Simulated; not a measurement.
# C₅H₆: a spread of methods and bases

How do the results and run time of C₅H₆ respond when the settings are drawn wide?

Program: an electronic-structure code, Gaussian basis. Level of theory: the settings change from run to run. These are calculated values, not measurements.

### Step 1. The geometry

An earlier PBE0-D4 in a triple-zeta def2 set relaxation fixed the geometry.

11 atoms, charge 0, spin multiplicity 1.

Atoms are counted from 1 here; the program's logs count them from 0.

Bond lengths: C1–C2 1.204 Å, C1–H6 1.064 Å, C2–C3 1.417 Å, C3–C4 1.335 Å, C3–H7 1.088 Å, C4–C5 1.485 Å, C4–H8 1.087 Å, C5–H9 1.091 Å, C5–H10 1.095 Å, C5–H11 1.095 Å. Angles: C2–C1–H6 179.5°, C1–C2–C3 178.4°, C2–C3–C4 124.1°, C2–C3–H7 116.4°, C4–C3–H7 119.5°, C3–C4–C5 124.4°, C3–C4–H8 118.4°, C5–C4–H8 117.2°, C4–C5–H9 111.7°, C4–C5–H10 110.9°, C4–C5–H11 110.9°, H9–C5–H10 108.4°, H9–C5–H11 108.4°, H10–C5–H11 106.4°.

Coordinates:

```xyz
11
C5H6
C    -1.51663    1.70061    2.00359
C    -0.73907    1.14366    1.27289
C     0.20417    0.51103    0.42621
C    -0.09294   -0.48308   -0.41391
C     0.88972   -1.15113   -1.30464
H    -2.21053    2.18770    2.64643
H     1.22718    0.87725    0.48383
H    -1.12102   -0.83401   -0.45598
H     1.88971   -0.72949   -1.18940
H     0.59357   -1.05524   -2.35429
H     0.94115   -2.22429   -1.09403
```

### Step 2. revPBE/aug-cc-pVTZ

This run has D4 dispersion.

File in.yaml:

```yaml
crystal:
  periodic: [false, false, false]
  atoms:
    - {symbol: C, position_ang: [-1.516628, 1.700609, 2.003587]}
    - {symbol: C, position_ang: [-0.739073, 1.143657, 1.272885]}
    - {symbol: C, position_ang: [0.204165, 0.511034, 0.426213]}
    - {symbol: C, position_ang: [-0.092941, -0.483083, -0.413910]}
    - {symbol: C, position_ang: [0.889722, -1.151134, -1.304637]}
    - {symbol: H, position_ang: [-2.210531, 2.187700, 2.646432]}
    - {symbol: H, position_ang: [1.227176, 0.877249, 0.483827]}
    - {symbol: H, position_ang: [-1.121018, -0.834012, -0.455980]}
    - {symbol: H, position_ang: [1.889710, -0.729494, -1.189396]}
    - {symbol: H, position_ang: [0.593570, -1.055241, -2.354292]}
    - {symbol: H, position_ang: [0.941150, -2.224286, -1.094028]}
basis:
  gaussian: {orbitals: aug-cc-pVTZ}
hamiltonian: {xc: {name: revPBE}, dispersion: d4}
```

Command:

```
$ dft run in.yaml --threads 2 --pin off --events-out ev --progress --plain --max-ram 4352MiB
```

Output:

```text
Functional definition: revPBE
  name "revPBE"
  cite "Zhang & Yang, Phys. Rev. Lett. 80, 890 (1998) doi:10.1103/PhysRevLett.80.890"
  cite "Perdew, Burke & Ernzerhof, Phys. Rev. Lett. 77, 3865 (1996) doi:10.1103/PhysRevLett.77.3865"
  parameter kappa = 1.245
  parameter beta = 0.06672455060314922
  exchange = pbe_x(kappa = kappa, mu = beta*pi^2/3)
  correlation = pbe_c(beta = beta)
1369 factors; their error is unknown
mean field evaluation 1: about -5265.2335 eV, gradient 8.0e1 eV
mean field evaluation 2: about -5242.1641 eV, gradient 1.2e2 eV
mean field evaluation 4: about -5279.7899 eV, gradient 2.2e1 eV
mean field evaluation 8: about -5280.9354 eV, gradient 1.9e-1 eV
mean field evaluation 16: about -5280.8940 eV, gradient 2.4e-4 eV
mean field -5280.89400874 eV, -194.0692753026 hartree, gradient 7.6e-5 eV, S^2 0.000000; 0 other end points of the search recorded, 0 dependent functions left out
reference -5280.89409960 eV, -194.0692786416 hartree; 18, 18 occupied and 350, 350 virtual orbitals, 1369 factors
Total energy: -5281.54218415 eV, -194.0930953095 hartree
```

Wall time 2.2 s (2 threads of AMD EPYC 9R45, shared host); peak memory 0.58 GiB.

### Step 3. r2SCAN0/def2-TZVPD

Set apart from the defaults: atoms shaken by 0.03 Å, density fitting with def2-universal-jkfit, D4 dispersion, relativity set to scalar.

File in.yaml:

```yaml
crystal:
  periodic: [false, false, false]
  atoms:
    - {symbol: C, position_ang: [-1.535479, 1.671539, 1.903950]}
    - {symbol: C, position_ang: [-0.728522, 1.134465, 1.309708]}
    - {symbol: C, position_ang: [0.229296, 0.561354, 0.393560]}
    - {symbol: C, position_ang: [-0.080332, -0.438703, -0.453691]}
    - {symbol: C, position_ang: [0.910298, -1.184203, -1.274889]}
    - {symbol: H, position_ang: [-2.207222, 2.208693, 2.688657]}
    - {symbol: H, position_ang: [1.205653, 0.877065, 0.466704]}
    - {symbol: H, position_ang: [-1.157894, -0.820270, -0.463613]}
    - {symbol: H, position_ang: [1.886618, -0.747055, -1.206840]}
    - {symbol: H, position_ang: [0.574303, -1.073589, -2.346790]}
    - {symbol: H, position_ang: [0.969102, -2.250842, -1.111141]}
basis:
  gaussian: {orbitals: def2-TZVPD, fitting: {mean_field: def2-universal-jkfit}}
hamiltonian: {xc: {name: r2SCAN0}, dispersion: d4, pseudopotentials: {relativity: scalar}}
output: {forces: true}
```

Same command.

Output, cut to the lines that bear on the results:

```text
Functional definition: r2SCAN0
  name "r2SCAN0"
  cite "Bursch, Neugebauer, Ehlert & Grimme, J. Chem. Phys. 156, 134105 (2022) doi:10.1063/5.0086040"
  cite "Furness, Kaplan, Ning, Perdew & Sun, J. Phys. Chem. Lett. 11, 8208 (2020) doi:10.1021/acs.jpclett.0c02405"
  cite "Furness, Kaplan, Ning, Perdew & Sun, J. Phys. Chem. Lett. 11, 9248 (2020) doi:10.1021/acs.jpclett.0c03077"
  parent r2scan
[...]
483 factors; integrals over basis functions are off by at most 3.9e-1 eV
[...]
mean field -5279.64837780 eV, -194.0234992100 hartree, gradient 2.1e-5 eV, S^2 0.000000; 0 other end points of the search recorded, 0 dependent functions left out
[...]
reference -5279.64838853 eV, -194.0234996043 hartree; 18, 18 occupied and 221, 221 virtual orbitals, 483 factors
Total energy: -5279.70371612 eV, -194.0255328558 hartree
Relativity: scalar
[...]
Atom 1 at    -0.728522     1.134465     1.309708 Å, force     6.086231    -3.756408    -5.666270 eV/Å
Atom 2 at     0.229296     0.561354     0.393560 Å, force    -2.767694    -1.450737     0.081778 eV/Å
Atom 3 at    -0.080332    -0.438703    -0.453691 Å, force    -1.254469    -0.578752     1.167306 eV/Å
Atom 4 at     0.910298    -1.184203    -1.274889 Å, force    -1.059607     0.878840    -1.811535 eV/Å
Atom 5 at    -2.207222     2.208693     2.688657 Å, force     1.680145    -1.531050    -2.353653 eV/Å
Atom 6 at     1.205653     0.877065     0.466704 Å, force     2.055943     0.756278     0.163325 eV/Å
Atom 7 at    -1.157894    -0.820270    -0.463613 Å, force     1.682516     0.665522    -0.055919 eV/Å
Atom 8 at     1.886618    -0.747055    -1.206840 Å, force     0.505801     0.124932     0.114966 eV/Å
Atom 9 at     0.574303    -1.073589    -2.346790 Å, force     0.503262    -0.226331     0.874435 eV/Å
Atom 10 at     0.969102    -2.250842    -1.111141 Å, force    -0.175278    -0.152633     0.399101 eV/Å
Dipole moment:     0.098797    -0.144844    -0.115971 e Å
```

It took 2.3 s on 2 threads of AMD EPYC 9R45, shared host; peak memory 0.37 GiB.

Largest force 11.431 eV/Å, dipole 1.01 D.

### Step 4. wB97X-V/6-31G*

File in.yaml:

```yaml
crystal:
  periodic: [false, false, false]
  atoms:
    - {symbol: C, position_ang: [-1.516628, 1.700609, 2.003587]}
    - {symbol: C, position_ang: [-0.739073, 1.143657, 1.272885]}
    - {symbol: C, position_ang: [0.204165, 0.511034, 0.426213]}
    - {symbol: C, position_ang: [-0.092941, -0.483083, -0.413910]}
    - {symbol: C, position_ang: [0.889722, -1.151134, -1.304637]}
    - {symbol: H, position_ang: [-2.210531, 2.187700, 2.646432]}
    - {symbol: H, position_ang: [1.227176, 0.877249, 0.483827]}
    - {symbol: H, position_ang: [-1.121018, -0.834012, -0.455980]}
    - {symbol: H, position_ang: [1.889710, -0.729494, -1.189396]}
    - {symbol: H, position_ang: [0.593570, -1.055241, -2.354292]}
    - {symbol: H, position_ang: [0.941150, -2.224286, -1.094028]}
basis:
  gaussian: {orbitals: "6-31G*"}
hamiltonian: {xc: {name: wB97X-V}}
```

Launched as before.

Output, cut to the lines that bear on the results:

```text
Functional definition: wB97X-V
  name "wB97X-V"
  cite "Mardirossian & Head-Gordon, Phys. Chem. Chem. Phys. 16, 9904 (2014) doi:10.1039/C3CP54374A"
  cite "Becke, J. Chem. Phys. 107, 8554 (1997) doi:10.1063/1.475007"
  cite "Vydrov & Van Voorhis, J. Chem. Phys. 133, 244103 (2010) doi:10.1063/1.3521275"
[...]
      + integral(e_c_pw_opposite_spin*poly(b97_u_opposite, cos0, cos1)) + vv10(b, c)
1083 factors; their error is unknown
228 factors; integrals over basis functions are off by at most 6.8e-6 eV
[...]
mean field -5278.63535936 eV, -193.9862714689 hartree, gradient 3.1e-5 eV, S^2 0.000000; 0 other end points of the search recorded, 0 dependent functions left out
reference -5278.63535808 eV, -193.9862714218 hartree; 18, 18 occupied and 69, 69 virtual orbitals, 1083 factors
Total energy: -5278.63535808 eV, -193.9862714218 hartree
```

Wall time 1.5 s (2 threads of AMD EPYC 9R45, shared host).

### Step 5. r2SCAN50/x2c-TZVPPall

Set apart from the defaults: a grid of angular degree 47.

Edit in.yaml of step 4 so:

```diff
@@ -15,3 +15,4 @@
 basis:
-  gaussian: {orbitals: "6-31G*"}
-hamiltonian: {xc: {name: wB97X-V}}
+  gaussian: {orbitals: x2c-TZVPPall, final_grid: {core_spheres: 20, valence_spheres: 16, degree: 47}}
+hamiltonian: {xc: {name: r2SCAN50}}
+output: {forces: true}
```

The command is unchanged.

Output, cut to the lines that bear on the results:

```text
Functional definition: r2SCAN50
  name "r2SCAN50"
  cite "Bursch, Neugebauer, Ehlert & Grimme, J. Chem. Phys. 156, 134105 (2022) doi:10.1063/5.0086040"
  cite "Furness, Kaplan, Ning, Perdew & Sun, J. Phys. Chem. Lett. 11, 8208 (2020) doi:10.1021/acs.jpclett.0c02405"
  cite "Furness, Kaplan, Ning, Perdew & Sun, J. Phys. Chem. Lett. 11, 9248 (2020) doi:10.1021/acs.jpclett.0c03077"
  parent r2scan
[...]
1459 factors; their error is unknown
[...]
mean field -5279.96730492 eV, -194.0352195654 hartree, gradient 5.4e-5 eV, S^2 0.000000; 0 other end points of the search recorded, 0 dependent functions left out
[...]
reference -5279.96731224 eV, -194.0352198345 hartree; 18, 18 occupied and 221, 221 virtual orbitals, 1459 factors
Total energy: -5279.96731224 eV, -194.0352198345 hartree
Relativity: scalar
Atom 0 at    -1.516628     1.700609     2.003587 Å, force     0.675274    -0.488873    -0.639352 eV/Å
Atom 1 at    -0.739073     1.143657     1.272885 Å, force    -0.831036     0.555334     0.743938 eV/Å
Atom 2 at     0.204165     0.511034     0.426213 Å, force     0.147215    -0.386656    -0.399260 eV/Å
Atom 3 at    -0.092941    -0.483083    -0.413910 Å, force    -0.042356     0.345673     0.331502 eV/Å
Atom 4 at     0.889722    -1.151134    -1.304637 Å, force     0.102434    -0.064759    -0.088539 eV/Å
Atom 5 at    -2.210531     2.187700     2.646432 Å, force     0.233180    -0.161599    -0.214009 eV/Å
Atom 6 at     1.227176     0.877249     0.483827 Å, force    -0.352362    -0.128046    -0.021641 eV/Å
Atom 7 at    -1.121018    -0.834012    -0.455980 Å, force     0.333918     0.122657     0.021838 eV/Å
Atom 8 at     1.889710    -0.729494    -1.189396 Å, force    -0.321326    -0.125626    -0.027498 eV/Å
Atom 9 at     0.593570    -1.055241    -2.354292 Å, force     0.080670    -0.013343     0.339937 eV/Å
Atom 10 at     0.941150    -2.224286    -1.094028 Å, force    -0.025612     0.345240    -0.046917 eV/Å
Dipole moment:     0.085852    -0.159650    -0.171818 e Å
```

It took 3.2 s on 2 threads of AMD EPYC 9R45, shared host; peak memory 0.67 GiB.

Largest force 1.246 eV/Å, dipole 1.20 D.

### Step 6. wB97M-V/x2c-TZVPPall

Edit in.yaml of step 5 so:

```diff
@@ -15,4 +15,4 @@
 basis:
-  gaussian: {orbitals: x2c-TZVPPall, final_grid: {core_spheres: 20, valence_spheres: 16, degree: 47}}
-hamiltonian: {xc: {name: r2SCAN50}}
+  gaussian: {orbitals: x2c-TZVPPall}
+hamiltonian: {xc: {name: wB97M-V}}
 output: {forces: true}
```

The command is unchanged.

Output, cut to the lines that bear on the results:

```text
Functional definition: wB97M-V
  name "wB97M-V"
  cite "Mardirossian & Head-Gordon, J. Chem. Phys. 144, 214110 (2016) doi:10.1063/1.4952647"
  cite "Becke, J. Chem. Phys. 107, 8554 (1997) doi:10.1063/1.475007"
  cite "Vydrov & Van Voorhis, J. Chem. Phys. 133, 244103 (2010) doi:10.1063/1.3521275"
  # Of w^i u^j: cxij and so on, Table III.
[...]
  gx(w, u) = 1 - cx + cx01*u + cx10*w
  gss(w, u) = css00 + css04*u^4 + css10*w + css20*w^2 + css43*w^4*u^3
  gos(w, u) = cos00 + cos10*w + (cos20 + cos21*u)*w^2 + (cos60 + cos61*u)*w^6
[...]
      + integral(e_c_pw_mod_opposite_spin*gos(b97_w_opposite, b97_u_opposite)) + vv10(b, c)
1254 factors; their error is unknown
321 factors; integrals over basis functions are off by at most 1.1e-5 eV
[...]
Atom 1 at    -0.739073     1.143657     1.272885 Å, force    -0.570766     0.377426     0.507325 eV/Å
Atom 2 at     0.204165     0.511034     0.426213 Å, force     0.401580    -0.323049    -0.410333 eV/Å
Atom 3 at    -0.092941    -0.483083    -0.413910 Å, force    -0.195589     0.225076     0.262005 eV/Å
Atom 4 at     0.889722    -1.151134    -1.304637 Å, force     0.188461    -0.166020    -0.206183 eV/Å
Atom 5 at    -2.210531     2.187700     2.646432 Å, force     0.057556    -0.039083    -0.052023 eV/Å
Atom 6 at     1.227176     0.877249     0.483827 Å, force    -0.095288    -0.042864    -0.013511 eV/Å
Atom 7 at    -1.121018    -0.834012    -0.455980 Å, force     0.076861     0.032997     0.009535 eV/Å
Atom 8 at     1.889710    -0.729494    -1.189396 Å, force    -0.076946    -0.029698    -0.005954 eV/Å
Atom 9 at     0.593570    -1.055241    -2.354292 Å, force     0.029146     0.004354     0.103641 eV/Å
Atom 10 at     0.941150    -2.224286    -1.094028 Å, force    -0.001130     0.107224    -0.007540 eV/Å
Dipole moment:     0.082269    -0.149255    -0.161185 e Å
```

Wall time 4.7 s (2 threads of AMD EPYC 9R45, shared host); peak memory 0.76 GiB.

Largest force 0.852 eV/Å, dipole 1.13 D.

(Continued in part 2 of 2.)
